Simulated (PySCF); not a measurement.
**`C=O`: ΔSCF against reference XPS values**

What was measured (core binding energies): C 1s of C1 294.35 eV [1]; C 1s of C1 294.38 eV [3]; C 1s of C1 294.38 eV [4]; C 1s of C1 294.47 eV [6]; C 1s of C1 294.47 eV [7]; O 1s of O2 (atom 2) 539.30 eV [1]; O 1s of O2 539.33 eV [3]; O 1s of O2 539.33 eV [4]; O 1s of O2 539.48 eV [6]; O 1s of O2 539.48 eV [7]. Sources and the comparison follow the method.

Compound: CH₂O.
Geometry (PBE0-D3(BJ)/def2-TZVP, Å), atoms numbered from 1 in this order:
```
atom  x, y, z in Å
C1     0.004   -0.006   -0.009
O2     1.171   -0.261   -0.055
H3    -0.371    0.956    0.396
H4    -0.768   -0.715   -0.368
```

Method: delta-SCF UKS SCAN, pcX-3 on the ionised atom, pcseg-2 elsewhere, spin-free X2C (PySCF). Each binding energy is the total energy of the core-ionised species, with the hole localised on one atom, minus that of the ground state; both are solved self-consistently, so orbital relaxation is included.

| atom | environment | level | this calculation (eV) | reference (eV) | difference (eV) | source |
| --- | --- | --- | --- | --- | --- | --- |
| C1 | formaldehyde carbon | C 1s | 294.42 | 294.35 | +0.07 | [1] |
| C1 | formaldehyde carbon | C 1s | 294.42 | 294.36 | +0.06 | [2] |
| C1 | formaldehyde carbon | C 1s | 294.42 | 294.38 | +0.04 | [3] |
| C1 | formaldehyde carbon | C 1s | 294.42 | 294.38 | +0.04 | [4] |
| C1 | formaldehyde carbon | C 1s | 294.42 | 294.46 | -0.04 | [5] |
| C1 | formaldehyde carbon | C 1s | 294.42 | 294.47 | -0.05 | [6] |
| C1 | formaldehyde carbon | C 1s | 294.42 | 294.47 | -0.05 | [7] |
| C1 | formaldehyde carbon | C 1s | 294.42 | 294.53 | -0.11 | [8] |
| C1 | formaldehyde carbon | C 1s | 294.42 | 295.68 | -1.26 | [9] |
| O2 | aldehyde oxygen | O 1s | 539.29 | 539.22 | +0.07 | [2] |
| O2 | aldehyde oxygen | O 1s | 539.29 | 539.30 | -0.01 | [1] |
| O2 | aldehyde oxygen | O 1s | 539.29 | 539.33 | -0.04 | [3] |
| O2 | aldehyde oxygen | O 1s | 539.29 | 539.33 | -0.04 | [4] |
| O2 | aldehyde oxygen | O 1s | 539.29 | 539.37 | -0.08 | [5] |
| O2 | aldehyde oxygen | O 1s | 539.29 | 539.48 | -0.19 | [6] |
| O2 | aldehyde oxygen | O 1s | 539.29 | 539.48 | -0.19 | [7] |
| O2 | aldehyde oxygen | O 1s | 539.29 | 539.52 | -0.23 | [8] |
| O2 | aldehyde oxygen | O 1s | 539.29 | 541.36 | -2.07 | [9] |

[1] measured, gas; Arias-Martinez, Cunha, Oosterbaan, Lee, Head-Gordon, Phys. Chem. Chem. Phys. 2022, 24, 20728 (arXiv:2204.13056)
[2] computed, CVS-FCI/ACVQZ, gas; Reference energies for non-relativistic core ionization potentials, arXiv:2604.05920 Note: vertical, non-relativistic; basis ACVQZ (aug-cc-pCVXZ family as the paper defines it).
[3] measured, gas; CORE65 (Golze, Keller, Rinke, J. Phys. Chem. Lett. 2020, 11, 1840), as tabulated in Jana, Herbert, J. Chem. Phys. 2023, 158, 094111, SI
[4] measured, gas; Reference energies for non-relativistic core ionization potentials, arXiv:2604.05920
[5] computed, CVS-FCI/ACVTZ, gas; Reference energies for non-relativistic core ionization potentials, arXiv:2604.05920 Note: vertical, non-relativistic; basis ACVTZ (aug-cc-pCVXZ family as the paper defines it).
[6] measured, gas; Chong, Molecules 2021, 26, 1947 (electron spectra of vapor-phase indole and four azaindoles)
[7] measured, gas; Zheng, Zhang, Jin, Southworth, Cheng, Phys. Chem. Chem. Phys. 2022, 24, 13587
[8] computed, CVS-ΔCCSD(T)+ΔCVS, SFX2C-1e, CBS(cc-pCVXZ, X=T,Q,5), gas; Zheng, Zhang, Jin, Southworth, Cheng, Phys. Chem. Chem. Phys. 2022, 24, 13587
[9] computed, CVS-FCI/ACVDZ, gas; Reference energies for non-relativistic core ionization potentials, arXiv:2604.05920 Note: vertical, non-relativistic; basis ACVDZ (aug-cc-pCVXZ family as the paper defines it).

Problem. How far is it from the measured entries?

Solution. Over the 6 different measured values (2 distinct lines) the mean signed difference is -0.03 eV, the mean unsigned one 0.07 eV and the largest 0.19 eV; the computed references in the table aren't counted. The calculation is vertical and has no vibrational structure, and measured positions depend on the energy calibration.

Spin contamination (⟨S²⟩ against 0.75 for a pure doublet) is marked for C 1s of C1 (0.89), which makes this value less certain. Isolated species at its PBE0-D3(BJ)/def2-TZVP geometry, gas phase.

The PySCF run behind this (4 atoms in its input) needed 11 s of wall time on one thread of Arm Neoverse N1, with a peak memory of 0.41 GiB. The host was shared, so the time is rough.
